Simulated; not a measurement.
# Band gap of B20 (FeSi-type) RuSi: levels of theory against measurement

Reference value: 0.28 ± 0.03 eV (measured, temperature not stated, not corrected to a static lattice, resistivity; middle of the range; as tabulated in Tomczak (2018), arXiv:1802.07220).

Problem. What do LDA+SOC, PBEsol+SOC, PBE-D4, r²SCAN+SOC give, and how far is each from the reference?

Solution. 
```json
[
 {"level (code)": "LDA+SOC", "value (eV)": "0.14 (indirect)", "cell (Å³/atom)": "13.03", "difference (eV)": "-0.14"},
 {"level (code)": "PBEsol+SOC", "value (eV)": "0.15 (indirect)", "cell (Å³/atom)": "13.03", "difference (eV)": "-0.13"},
 {"level (code)": "PBE-D4", "value (eV)": "0.25", "cell (Å³/atom)": "12.91", "difference (eV)": "-0.03"},
 {"level (code)": "r²SCAN+SOC", "value (eV)": "0.22 (indirect)", "cell (Å³/atom)": "13.03", "difference (eV)": "-0.06"}
]
```

LDA+SOC and PBEsol+SOC fall short of the reference by far more than its ±0.03 eV. PBE-D4 and r²SCAN+SOC can't be ranked against each other: their gaps differ by only about that much, and PBE-D4 was run without spin–orbit coupling, on the k mesh alone and at another cell.

Semilocal Kohn–Sham gaps run low as a rule, and all computed gaps are for a static lattice, while measured ones hold electron–phonon shifts unless said otherwise. Levels without +SOC have no spin–orbit coupling; where heavier elements are present it shifts gaps, mostly down, and can invert bands.  PBE-D4: the gap is read on the k mesh or supercell of the run alone and can be too large. Values are at the measured cell (atoms relaxed with PBEsol); PBE-D4 at the level's own equilibrium cell. Cutoffs differ between the levels. The program's density-functional and Hartree–Fock values are scalar-relativistic unless marked +SOC, with PAW data made under PBE.

Differences are worked out from the printed values.

The program is an electronic-structure code.
